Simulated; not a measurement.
Problem. AlCo (CsCl type, Pm-3m) is relaxed with plane-wave PAW r²SCAN. What lattice parameters of the conventional cell result?

Solution. a = 2.822 Å.

Measured, for comparison: a (Å) 2.861 [room temperature; as given in arXiv:1910.09660] against 2.822. The calculation is for a static lattice.

The r²SCAN relaxation kept the symmetry of its start. The run is not spin-polarised.

Potentials: the earlier of the program's two PAW sets. The files were generated under PBE; for other functionals the program regenerates the frozen cores, and for LDA and PBEsol the local potential too.
